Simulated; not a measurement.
# SiH3O (doublet): correlated methods under varied settings

Aim: run SiH3O (doublet) at one geometry under a spread of methods and options, and see what each costs and gives.

The runs use an electronic-structure code, Gaussian basis; the settings change from run to run.

23 further runs of the same task are left out: 3 for a known fault of the program, 9 that didn't finish, 11 set aside as unsound or not needed.

## 1. The geometry

The geometry is a PBE0/def2-TZVP stationary point (not a proven minimum).

5 atoms, charge 0, spin multiplicity 2.

Atoms are counted from 1 here; the program's logs count them from 0.

Bond lengths: Si1–O2 1.657 Å, Si1–H3 1.493 Å, Si1–H4 1.485 Å, Si1–H5 1.485 Å. Angles: O2–Si1–H3 100.6°, O2–Si1–H4 112.5°, O2–Si1–H5 112.5°, H3–Si1–H4 110.4°, H3–Si1–H5 110.4°, H4–Si1–H5 110.2°.

## 2. CCSD(T)/def2-SVP

Input file in.yaml:

```yaml
crystal:
  periodic: [false, false, false]
  atoms:
    - {symbol: Si, position_ang: [0.004053, 0.000000, 0.532729]}
    - {symbol: O, position_ang: [-0.021964, 0.000002, -1.124355]}
    - {symbol: H, position_ang: [1.476262, -0.000114, 0.783135]}
    - {symbol: H, position_ang: [-0.620188, 1.217950, 1.110025]}
    - {symbol: H, position_ang: [-0.620376, -1.217854, 1.110025]}
basis:
  gaussian: {orbitals: def2-SVP}
magnetization: {spin_polarized: false, initial_magnetization: 1}
hamiltonian: {xc: {name: r2SCAN}}
correlation: {method: ccsd_t, electrons: all}
scf: {lower_state_search: light}
output: {forces: true}
```

Started as:

```
> dft run in.yaml --threads 1 --pin off --events-out ev --progress --plain --max-ram 2393MiB
```

What it wrote, shortened:

```text
Functional definition: r2SCAN
  name "r2SCAN"
  cite "Furness, Kaplan, Ning, Perdew & Sun, J. Phys. Chem. Lett. 11, 8208 (2020) doi:10.1021/acs.jpclett.0c02405"
  cite "Furness, Kaplan, Ning, Perdew & Sun, J. Phys. Chem. Lett. 11, 9248 (2020) doi:10.1021/acs.jpclett.0c03077"
  parent r2scan
[...]
447 factors; integrals over basis functions are off by at most 1.2e-3 eV
[...]
mean field -9965.73797673 eV, -366.2341156250 hartree, gradient 7.3e-7 eV, S^2 0.750000; 7 other end points of the search recorded, 0 dependent functions left out
[...]
reference -9941.15629337 eV, -365.3307554237 hartree; 13, 12 occupied and 34, 35 virtual orbitals, 447 factors
second order -7.57816075 eV of doubles, -0.51169432 eV of singles
cycle   1  -8.24120425 eV  change   -1.5e-1 eV  update   8.0e-2
[...]
cycle  19  -8.59630478 eV  change   -1.1e-8 eV  update   5.5e-8
perturbative correction -0.18459668 eV, -0.0067838027 hartree
[...]
Total energy: -9949.93719483 eV, -365.6534476005 hartree
Atom 0 at     0.004053     0.000000     0.532729 Å, force     0.115622    -0.000009     1.007076 eV/Å
Atom 1 at    -0.021964     0.000002    -1.124355 Å, force    -0.055489     0.000004    -1.059831 eV/Å
Atom 2 at     1.476262    -0.000114     0.783135 Å, force    -0.106907     0.000008     0.046526 eV/Å
Atom 3 at    -0.620188     1.217950     1.110025 Å, force     0.023380    -0.086706     0.003114 eV/Å
Atom 4 at    -0.620376    -1.217854     1.110025 Å, force     0.023393     0.086703     0.003114 eV/Å
Dipole moment:    -0.013014     0.000001     0.314743 e Å
```

It took 31 s on 1 thread of Arm Neoverse V2, shared host; peak memory 0.27 GiB.

From the report: correlation -8.7809 eV; T1 0.018; largest double amplitude 0.03. The orbitals are Kohn-Sham ones, so correlation energy and T1 don't compare with those on Hartree-Fock orbitals.

## 3. BCCD on UHF/cc-pVDZ

in.yaml: that of step 2 with these lines changed.

```diff
@@ -9,7 +9,6 @@
 basis:
-  gaussian: {orbitals: def2-SVP}
-magnetization: {spin_polarized: false, initial_magnetization: 1}
-hamiltonian: {xc: {name: r2SCAN}}
-correlation: {method: ccsd_t, electrons: all}
-scf: {lower_state_search: light}
+  gaussian: {orbitals: cc-pVDZ}
+magnetization: {spin_polarized: true, initial_magnetization: 1}
+correlation: {method: bccd, electrons: valence}
+accuracy: high
 output: {forces: true}
```

The command is unchanged.

What it wrote, shortened:

```text
Functional definition: HF
  name "HF"
  cite "Fock, Z. Phys. 61, 126 (1930) doi:10.1007/BF01340294"
  parent pbe
[...]
1034 factors; integrals over basis functions are off by at most 3.7e-9 eV
[...]
mean field -9946.09957720 eV, -365.5124177536 hartree, gradient 9.4e-9 eV, S^2 0.756395; 7 other end points of the search recorded, 0 dependent functions left out
determinant -9946.09957720 eV, -365.5124177536 hartree, with singles and doubles -9953.70934678 eV, -365.7920716276 hartree
determinant -9945.96805153 eV, -365.5075842744 hartree, with singles and doubles -9953.54755973 eV, -365.7861260633 hartree
determinant -9943.92633298 eV, -365.4325525015 hartree, with singles and doubles -9951.54659347 eV, -365.7125919094 hartree
determinant -9946.09957720 eV, -365.5124177536 hartree, with singles and doubles -9953.71129328 eV, -365.7921431601 hartree
[...]
reference -9946.09957720 eV, -365.5124177536 hartree; 7, 6 occupied and 34, 35 virtual orbitals, 1034 factors
second order -6.62383081 eV of doubles, -0.00000000 eV of singles
cycle   1  -7.59427220 eV  change    1.7e-2 eV  update   5.4e-3
[...]
cycle  23  -7.59468218 eV  change  -6.4e-10 eV  update   1.2e-9
[...]
Total energy: -9953.69425938 eV, -365.7915171758 hartree
Atom 0 at     0.004053     0.000000     0.532729 Å, force     0.178438    -0.000014     1.643104 eV/Å
Atom 1 at    -0.021964     0.000002    -1.124355 Å, force    -0.088635     0.000007    -1.776436 eV/Å
Atom 2 at     1.476262    -0.000114     0.783135 Å, force     0.002456    -0.000000     0.062606 eV/Å
Atom 3 at    -0.620188     1.217950     1.110025 Å, force    -0.046127     0.035686     0.035363 eV/Å
Atom 4 at    -0.620376    -1.217854     1.110025 Å, force    -0.046132    -0.035678     0.035363 eV/Å
Dipole moment:    -0.018504     0.000001     0.306477 e Å
```

Run time: 20 s. Hardware: 1 thread of Arm Neoverse V2, shared host; peak memory 0.33 GiB.

From the report: ⟨S²⟩ of the determinant 0.756 (pure doublet: 0.75); correlation -7.5947 eV; largest double amplitude 0.03.

## 4. CISD/cc-pVDZ

in.yaml: that of step 3 with these lines changed.

```diff
@@ -10,5 +10,5 @@
   gaussian: {orbitals: cc-pVDZ}
-magnetization: {spin_polarized: true, initial_magnetization: 1}
-correlation: {method: bccd, electrons: valence}
+magnetization: {spin_polarized: false, initial_magnetization: 1}
+hamiltonian: {pseudopotentials: {relativity: none}}
+correlation: {active_space: {ras: {orbitals: [12, 1, 34], electrons: 25, max_holes: 2, max_particles: 2}, fixed_orbitals: true}}
 accuracy: high
-output: {forces: true}
```

The command is unchanged.

What it wrote:

```text
Functional definition: HF
  name "HF"
  cite "Fock, Z. Phys. 61, 126 (1930) doi:10.1007/BF01340294"
  parent pbe
  exchange = exact_x
  correlation = 0
1034 factors; integrals over basis functions are off by at most 3.7e-9 eV
mean field evaluation 1: about -9939.1333 eV, gradient 3.7e1 eV
mean field evaluation 2: about -9939.1619 eV, gradient 3.7e1 eV
mean field evaluation 4: about -9945.2203 eV, gradient 9.3e0 eV
mean field evaluation 8: about -9945.9764 eV, gradient 1.0e0 eV
mean field evaluation 16: about -9945.9922 eV, gradient 2.0e-8 eV
mean field evaluation 32: about -9945.8659 eV, gradient 1.0e-8 eV
mean field evaluation 64: about -9945.9869 eV, gradient 8.2e-1 eV
mean field evaluation 96: about -9944.5574 eV, gradient 9.0e0 eV
mean field evaluation 128: about -9945.9922 eV, gradient 3.9e-5 eV
mean field -9945.99218276 eV, -365.5084710807 hartree, gradient 3.6e-8 eV, S^2 0.750000; 9 other end points of the search recorded, 0 dependent functions left out
reference -9945.99218276 eV, -365.5084710807 hartree; 13, 12 occupied and 34, 35 virtual orbitals, 1034 factors
state -9953.34867861 eV, -365.7788173170 hartree
Total energy: -9953.34867861 eV, -365.7788173170 hartree
```

Wall time 39 s (1 thread of Arm Neoverse V2, shared host); peak memory 0.27 GiB.

From the report: 217,433 determinants.

## 5. The runs in one table

Where basis and cores are those of an earlier UCCSDT(Q)/cc-pVDZ run (-9953.8895 eV), and the state is the same kind, the miss against it is given.

| level | correlated | functions | energy (eV) | from UCCSDT(Q) (meV) | time |
| --- | --- | --- | --- | --- | --- |
| CCSD(T)/def2-SVP (on r2SCAN orbitals) | all | 47 | -9949.9372 |  | 31 s |
| BCCD on UHF/cc-pVDZ | valence | 47 | -9953.6943 | 195.3 | 20 s |
| CISD/cc-pVDZ | all | 47 | -9953.3487 |  | 39 s |

## 6. Outcome

```
quantity                      value
    runs                          3
quickest  BCCD on UHF/cc-pVDZ, 20 s
 slowest         CISD/cc-pVDZ, 39 s
```

In words: Total energies in different bases, with other cores or another treatment of relativity can't be set against each other. The times lie within a factor of two.
